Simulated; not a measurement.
# CsO: competing structures

Theory: DFT PBE, scalar-relativistic, plane waves, PAW. Settings: cutoff 420 eV, Γ-centred meshes no coarser than 0.19 Å⁻¹ for metals and 0.3 Å⁻¹ for insulators (2π included), Gaussian smearing.

All energies are static (0 K, no zero-point motion). Only the structures computed here compete, so a lower one can exist. The k mesh leaves about 4 meV/atom of noise in metals. Magnetic atoms first started from parallel or listed moments, and other orders weren't tried. A dash marks a run without spin. The functional can misorder magnetic and non-magnetic phases.

```csv
#,started from,space group,atoms,V (Å³/atom),ΔE (meV/atom),gap on mesh (eV),net m per atom / largest site m (μB)
1,a random cell,P-1 (No. 2),4,29.0,0,1.65,-
2,database cell,Immm (No. 71),4,27.5,4,1.69,-
3,FeB type,Pnma (No. 62),8,25.9,456,0.23,0.50 / 0.98
4,nickel arsenide type,P6_3/mmc (No. 194),4,28.3,470,0.00,0.50 / 0.96
5,NaTl (B32) type,Fd-3m (No. 227),4,28.5,921,0.00,0.50 / 1.04
```

The first: Space group P-1 (No. 2), triclinic, a = 4.319 Å, b = 5.069 Å, c = 6.268 Å, α = 75.5°, β = 70.3°, γ = 65.0°. Around Cs lie 5 O at 2.87–2.99 Å; around O lie 1 O at 1.50 Å. Its energy against the elements is -1.004 eV/atom. The zero of energy is the lowest elemental structures computed at the same level (O₂ as a molecule); no fitted shifts are applied.

```
Cs O
1.0
     4.31950    0.00000    0.00000
     2.14609    4.59245    0.00000
     2.11050    0.74976    5.85453
Cs O
2 2
Direct
  0.23528 0.25725 0.26711
  0.76472 0.74275 0.73289
  0.52927 0.36088 0.58183
  0.47073 0.63912 0.41818
```

The second: Space group Immm (No. 71), orthorhombic, a = 4.380 Å, b = 6.583 Å, c = 7.641 Å. Around Cs lie 4 O at 2.97 Å and 2 O at 3.21 Å (next Cs at 3.71 Å); O is coordinated by 1 O at 1.51 Å.

Run times: 8 of the runs behind this took 4.6 s to 4.4 min of wall time each (median 74 s), on one thread of Arm Neoverse V2 (where recorded). For example: PBE relaxation (2 atoms), 87 s; PBE cell relaxation (5 runs, 4 to 8 atoms), 52 s to 4.4 min each. Launch command of the longest: `dft run input.yaml --threads 1 --pin off --max-ram 2560MiB --backend cpu --events-out ev --progress --plain --runs-dir out`. This isn't a like-for-like benchmark. Some hosts were shared with other jobs. The program was a development build.
